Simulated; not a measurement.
# AlCl₃: one molecule under many settings

How do the results and run time of AlCl₃ respond when the settings are drawn wide?

Method: the settings change from run to run; program: unnamed code, Gaussian basis.

## (1) The molecule

The geometry comes from an earlier relaxation with PBE0-D4 in a triple-zeta def2 set; it is a stationary point.

4 atoms, charge 0, spin multiplicity 1.

Atoms are counted from 1 here; the program's logs count them from 0.

Bond lengths: Al1–Cl2 2.069 Å, Al1–Cl3 2.069 Å, Al1–Cl4 2.069 Å. Angles: Cl2–Al1–Cl3 120.0°, Cl2–Al1–Cl4 120.0°, Cl3–Al1–Cl4 120.0°.

## (2) BHLYP/def2-TZVPP

This run has multiplicity 3, atoms shaken by 0.03 Å, finite nuclei, high accuracy.

The input, in.yaml:

```yaml
crystal:
  periodic: [false, false, false]
  atoms:
    - {symbol: Al, position_ang: [0.019062, -0.000640, -0.050540]}
    - {symbol: Cl, position_ang: [-0.021085, 2.103337, 0.045798]}
    - {symbol: Cl, position_ang: [1.825711, -1.046751, 0.002356]}
    - {symbol: Cl, position_ang: [-1.795142, -1.029941, -0.014264]}
basis:
  gaussian: {orbitals: def2-TZVPP, nuclear_model: gaussian}
magnetization: {spin_polarized: true, initial_magnetization: 2}
hamiltonian: {xc: {name: BHLYP}}
accuracy: high
```

On the command line:

```console
$ dft run in.yaml --threads 2 --pin off --events-out ev --progress --plain --max-ram 31744MiB --backend cpu
```

Log:

```text
Functional definition: BHLYP
  name "BHLYP"
  cite "Becke, J. Chem. Phys. 98, 1372 (1993) doi:10.1063/1.464304"
  cite "Becke, Phys. Rev. A 38, 3098 (1988) doi:10.1103/PhysRevA.38.3098"
  cite "Lee, Yang & Parr, Phys. Rev. B 37, 785 (1988) doi:10.1103/PhysRevB.37.785"
  parameter a = 0.5
  exchange = (1 - a)*b88_x + a*exact_x
  correlation = lyp_c
2495 factors; integrals over basis functions are off by at most 1.8e-8 eV
mean field evaluation 1: about -44164.8458 eV, gradient 9.3e0 eV
mean field evaluation 2: about -44165.2130 eV, gradient 5.9e0 eV
mean field evaluation 4: about -44165.3510 eV, gradient 1.0e0 eV
mean field evaluation 8: about -44165.5285 eV, gradient 2.8e-1 eV
mean field evaluation 16: about -44165.5419 eV, gradient 6.2e-2 eV
mean field evaluation 32: about -44165.5423 eV, gradient 8.5e-4 eV
mean field evaluation 64: about -44165.5423 eV, gradient 2.5e-6 eV
mean field evaluation 96: about -44165.5053 eV, gradient 2.0e0 eV
mean field -44165.54229237 eV, -1623.0537427647 hartree, gradient 8.9e-8 eV, S^2 2.013849; 6 other end points of the search recorded, 0 dependent functions left out
reference -44165.54231694 eV, -1623.0537436676 hartree; 33, 31 occupied and 135, 137 virtual orbitals, 2495 factors
Total energy: -44165.54231694 eV, -1623.0537436676 hartree
```

It took 42 s on 2 threads of AMD EPYC 7R13, shared host; peak memory 1 GiB.

⟨S²⟩ 2.014.

## (3) RPA/def2-TZVPP

This run has multiplicity 3, restricted open-shell orbitals, a grid of angular degree 11.

The input, in.yaml:

```yaml
crystal:
  periodic: [false, false, false]
  atoms:
    - {symbol: Al, position_ang: [0.000000, 0.000000, 0.000000]}
    - {symbol: Cl, position_ang: [0.000000, 2.069041, 0.000000]}
    - {symbol: Cl, position_ang: [1.791842, -1.034520, 0.000000]}
    - {symbol: Cl, position_ang: [-1.791842, -1.034520, 0.000000]}
basis:
  gaussian: {orbitals: def2-TZVPP, final_grid: {core_spheres: 5, valence_spheres: 4, degree: 11}}
magnetization: {spin_polarized: false, initial_magnetization: 2}
hamiltonian: {xc: {name: HF}}
correlation: {method: rpa}
```

Launched as before.

Log:

```text
Functional definition: HF
  name "HF"
  cite "Fock, Z. Phys. 61, 126 (1930) doi:10.1007/BF01340294"
  parent pbe
  exchange = exact_x
  correlation = 0
1006 factors; integrals over basis functions are off by at most 1.3e-3 eV
mean field evaluation 1: about -44092.2340 eV, gradient 1.1e1 eV
mean field evaluation 2: about -44092.4345 eV, gradient 1.1e1 eV
mean field evaluation 4: about -44093.0318 eV, gradient 1.5e0 eV
mean field evaluation 8: about -44093.0494 eV, gradient 5.3e-2 eV
mean field evaluation 16: about -44093.8761 eV, gradient 2.8e0 eV
mean field evaluation 32: about -44094.1185 eV, gradient 4.3e-2 eV
mean field evaluation 64: about -44087.6438 eV, gradient 2.8e1 eV
mean field evaluation 96: about -44092.7799 eV, gradient 2.8e0 eV
mean field evaluation 128: about -44094.1137 eV, gradient 8.6e-2 eV
mean field evaluation 160: about -44093.4624 eV, gradient 1.4e0 eV
mean field evaluation 192: about -44094.1158 eV, gradient 2.6e-1 eV
mean field evaluation 224: about -44093.7926 eV, gradient 1.3e-1 eV
mean field evaluation 256: about -44092.4647 eV, gradient 1.2e0 eV
mean field evaluation 288: about -44094.1221 eV, gradient 2.4e-2 eV
mean field evaluation 320: about -44093.2771 eV, gradient 6.5e0 eV
mean field evaluation 352: about -44092.8548 eV, gradient 5.5e-1 eV
mean field evaluation 384: about -44094.1238 eV, gradient 1.2e-4 eV
mean field evaluation 416: about -44093.7527 eV, gradient 2.0e0 eV
mean field evaluation 448: about -44094.1230 eV, gradient 3.7e-2 eV
mean field evaluation 480: about -44092.5439 eV, gradient 1.2e0 eV
mean field evaluation 512: about -44094.1191 eV, gradient 9.1e-2 eV
mean field evaluation 544: about -44093.0488 eV, gradient 1.5e-1 eV
mean field evaluation 576: about -44093.9170 eV, gradient 3.4e-1 eV
mean field -44094.12382614 eV, -1620.4291625399 hartree, gradient 3.5e-10 eV, S^2 2.000000; 28 other end points of the search recorded, 0 dependent functions left out
mean field evaluation 608: about -44094.0859 eV, gradient 1.8e0 eV
mean field evaluation 640: about -44094.1674 eV, gradient 5.0e0 eV
mean field evaluation 672: about -44094.3053 eV, gradient 1.4e-1 eV
mean field evaluation 704: about -44094.3087 eV, gradient 5.1e-2 eV
mean field evaluation 736: about -44094.2134 eV, gradient 4.1e-1 eV
mean field evaluation 768: about -44094.3088 eV, gradient 1.3e-3 eV
mean field evaluation 800: about -44094.2689 eV, gradient 2.4e0 eV
mean field evaluation 832: about -44093.2184 eV, gradient 1.0e0 eV
20 core orbitals not correlated: weight in the atoms' cores, before any rotation towards them, 1.000 or more for the frozen orbitals, at most 0.000 for the correlated occupied ones
reference -44094.12382614 eV, -1620.4291625399 hartree; 13, 11 occupied and 135, 137 virtual orbitals, 1006 factors
Total energy: -44113.70734680 eV, -1621.1488436501 hartree
```

Run time: 2.2 min. Hardware: 2 threads of AMD EPYC 7R13, shared host; peak memory 0.54 GiB.

## (4) PBE-QIDH/x2c-TZVPPall

This run has charge +1, multiplicity 2, relativity set to scalar.

The input, in.yaml:

```yaml
crystal:
  periodic: [false, false, false]
  atoms:
    - {symbol: Al, position_ang: [0.000000, 0.000000, 0.000000]}
    - {symbol: Cl, position_ang: [0.000000, 2.069041, 0.000000]}
    - {symbol: Cl, position_ang: [1.791842, -1.034520, 0.000000]}
    - {symbol: Cl, position_ang: [-1.791842, -1.034520, 0.000000]}
basis:
  gaussian: {orbitals: x2c-TZVPPall}
total_charge: 1
magnetization: {spin_polarized: true, initial_magnetization: 1}
hamiltonian: {xc: {name: PBE-QIDH}, pseudopotentials: {relativity: scalar}}
output: {forces: true}
```

Launched as before.

Log:

```text
Functional definition: PBE-QIDH
  name "PBE-QIDH"
  cite "Brémond, Sancho-García, Pérez-Jiménez & Adamo, J. Chem. Phys. 141, 031101 (2014) doi:10.1063/1.4890314"
  cite "Perdew, Burke & Ernzerhof, Phys. Rev. Lett. 77, 3865 (1996) doi:10.1103/PhysRevLett.77.3865"
  parameter a = 3^(-1/3)
  parameter c = 1/3
  exchange = (1 - a)*pbe_x + a*exact_x
  correlation = (1 - c)*pbe_c + c*(mp2_os + mp2_ss)
1012 factors; integrals over basis functions are off by at most 1.7e-3 eV
mean field evaluation 1: about -44255.2736 eV, gradient 1.4e1 eV
mean field evaluation 2: about -44255.4470 eV, gradient 1.5e1 eV
mean field evaluation 4: about -44256.4806 eV, gradient 1.5e0 eV
mean field evaluation 8: about -44256.5038 eV, gradient 1.5e-1 eV
mean field evaluation 16: about -44256.5042 eV, gradient 1.6e-3 eV
mean field evaluation 32: about -44256.4560 eV, gradient 4.3e-1 eV
mean field evaluation 64: about -44256.5313 eV, gradient 1.6e0 eV
mean field -44256.56215849 eV, -1626.3986611494 hartree, gradient 3.9e-6 eV, S^2 0.762404; 6 other end points of the search recorded, 0 dependent functions left out
20 core orbitals not correlated: weight in the atoms' cores, before any rotation towards them, 1.000 or more for the frozen orbitals, at most 0.000 for the correlated occupied ones
reference -44256.56216854 eV, -1626.3986615187 hartree; 12, 11 occupied and 136, 137 virtual orbitals, 1012 factors
second order -18.53907061 eV of doubles, -0.00000000 eV of singles
the calculation of the forces begins
Total energy: -44262.74185875 eV, -1626.6257609449 hartree
Relativity: scalar
Atom 0 at     0.000000     0.000000     0.000000 Å, force     0.000000    -1.275334    -0.000000 eV/Å
Atom 1 at     0.000000     2.069041     0.000000 Å, force    -0.000000     0.165735    -0.000000 eV/Å
Atom 2 at     1.791842    -1.034520     0.000000 Å, force    -0.321253     0.554799     0.000000 eV/Å
Atom 3 at    -1.791842    -1.034520     0.000000 Å, force     0.321253     0.554799     0.000000 eV/Å
Dipole moment:     0.000000     0.299883    -0.000000 e Å
```

Run time: 30 s. Hardware: 2 threads of AMD EPYC 7R13, shared host; peak memory 0.91 GiB.

Largest force 1.275 eV/Å, ⟨S²⟩ 0.762.

## (5) SPW92/cc-pVTZ-DK

This run has finite nuclei.

Edit in.yaml of step 4 so:

```diff
@@ -8,6 +8,4 @@
 basis:
-  gaussian: {orbitals: x2c-TZVPPall}
-total_charge: 1
-magnetization: {spin_polarized: true, initial_magnetization: 1}
-hamiltonian: {xc: {name: PBE-QIDH}, pseudopotentials: {relativity: scalar}}
+  gaussian: {orbitals: cc-pVTZ-DK, nuclear_model: gaussian}
+hamiltonian: {xc: {name: SPW92}}
 output: {forces: true}
```

Launched as before.

Log:

```text
Functional definition: SPW92
  name "SPW92"
  cite "Dirac, Proc. Camb. Phil. Soc. 26, 376 (1930) doi:10.1017/S0305004100016108"
  cite "Slater, Phys. Rev. 81, 385 (1951) doi:10.1103/PhysRev.81.385"
  cite "Perdew & Wang, Phys. Rev. B 45, 13244 (1992) doi:10.1103/PhysRevB.45.13244"
  exchange = slater_x
  correlation = pw_c
1104 factors; their error is unknown
mean field evaluation 1: about -44147.4423 eV, gradient 2.4e1 eV
mean field evaluation 2: about -44146.8502 eV, gradient 3.0e1 eV
mean field evaluation 4: about -44148.8088 eV, gradient 2.2e0 eV
mean field evaluation 8: about -44148.8209 eV, gradient 9.5e-3 eV
mean field -44148.78640770 eV, -1622.4379753609 hartree, gradient 8.0e-5 eV, S^2 0.000000; 0 other end points of the search recorded, 0 dependent functions left out
the calculation of the forces begins
reference -44148.78644272 eV, -1622.4379766478 hartree; 32, 32 occupied and 104, 104 virtual orbitals, 1104 factors
Total energy: -44148.78644272 eV, -1622.4379766478 hartree
Relativity: scalar
Atom 0 at     0.000000     0.000000     0.000000 Å, force     0.000000    -0.000276    -0.000000 eV/Å
Atom 1 at     0.000000     2.069041     0.000000 Å, force    -0.000000     0.007257    -0.000000 eV/Å
Atom 2 at     1.791842    -1.034520     0.000000 Å, force     0.006327    -0.003490    -0.000000 eV/Å
Atom 3 at    -1.791842    -1.034520     0.000000 Å, force    -0.006327    -0.003490     0.000000 eV/Å
Dipole moment:     0.000000    -0.000003     0.000000 e Å
```

Wall time 1 s (2 threads of AMD EPYC 7R13, shared host).

Largest force 0.007 eV/Å, dipole 0.00 D.

## (6) B3LYP5/STO-3G

This run has density fitting with cc-pVTZ-jkfit, relativity set to scalar.

Edit in.yaml of step 5 so:

```diff
@@ -8,4 +8,3 @@
 basis:
-  gaussian: {orbitals: cc-pVTZ-DK, nuclear_model: gaussian}
-hamiltonian: {xc: {name: SPW92}}
-output: {forces: true}
+  gaussian: {orbitals: STO-3G, fitting: {mean_field: cc-pVTZ-jkfit}}
+hamiltonian: {xc: {name: B3LYP5}, pseudopotentials: {relativity: scalar}}
```

Same command.

Log:

```text
Functional definition: B3LYP5
  name "B3LYP5"
  cite "Stephens, Devlin, Chabalowski & Frisch, J. Phys. Chem. 98, 11623 (1994) doi:10.1021/j100096a001"
  cite "Becke, Phys. Rev. A 38, 3098 (1988) doi:10.1103/PhysRevA.38.3098"
  cite "Lee, Yang & Parr, Phys. Rev. B 37, 785 (1988) doi:10.1103/PhysRevB.37.785"
  cite "Vosko, Wilk & Nusair, Can. J. Phys. 58, 1200 (1980) doi:10.1139/p80-159"
  parameter a0 = 0.2
  parameter ax = 0.72
  parameter ac = 0.81
  exchange = (1 - a0 - ax)*slater_x + ax*b88_x + a0*exact_x
  correlation = (1 - ac)*vwn5_c + ac*lyp_c
484 factors; integrals over basis functions are off by at most 7.1e-4 eV
mean field evaluation 1: about -43768.6475 eV, gradient 3.2e1 eV
mean field evaluation 2: about -43768.3140 eV, gradient 3.5e1 eV
mean field evaluation 4: about -43773.0174 eV, gradient 1.1e-1 eV
mean field evaluation 8: about -43773.0176 eV, gradient 3.5e-4 eV
mean field -43773.01759778 eV, -1608.6287263015 hartree, gradient 4.4e-5 eV, S^2 0.000000; 0 other end points of the search recorded, 0 dependent functions left out
reference -43773.01776191 eV, -1608.6287323330 hartree; 32, 32 occupied and 4, 4 virtual orbitals, 484 factors
Total energy: -43773.01776191 eV, -1608.6287323330 hartree
Relativity: scalar
```

It took 0.41 s on 2 threads of AMD EPYC 7R13, shared host.

[end of part 1 of 2]
